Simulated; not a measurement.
With plane-wave PAW PBE, BaTe in the rock salt structure (Fm-3m) relaxes to a = 7.065 Å. Ba has 6 nearest neighbours from 3.53 Å (octahedral); Te has 6 nearest neighbours from 3.53 Å (octahedral). Against the elements it lies at -1820 meV/atom, with no fitted shifts.

The Kohn–Sham gap is 1.66 eV (indirect). The valence maximum lies at Γ and the conduction minimum at X (3 equivalent valleys). Gap from PBE with spin–orbit coupling: 1.39 eV. The electron mass is 0.28, 0.28, 1.3 mₑ (principal values).

The bulk modulus is 28.6 GPa.

Measured, for comparison: gap (eV) 3.08 [optical gap; below room temperature; 113 K; as given in M J Lucero, T M Henderson, G E Scuseria, Journal of Physics Condensed Matter (2012), arXiv:1111.4515] against 1.66 (1.39 with spin–orbit coupling); a (Å) 7.007 [room temperature; as given in M J Lucero, T M Henderson, G E Scuseria, Journal of Physics Condensed Matter (2012), arXiv:1111.4515] against 7.065. The calculation is for a static lattice.

The cell was relaxed with PBE under the symmetry of its start. The references are the lowest solids computed at this level, not always the standard phases. Scalar-relativistic: spin–orbit coupling is off unless named, which matters more the heavier the elements.

Potentials: the later of the program's two PAW sets.
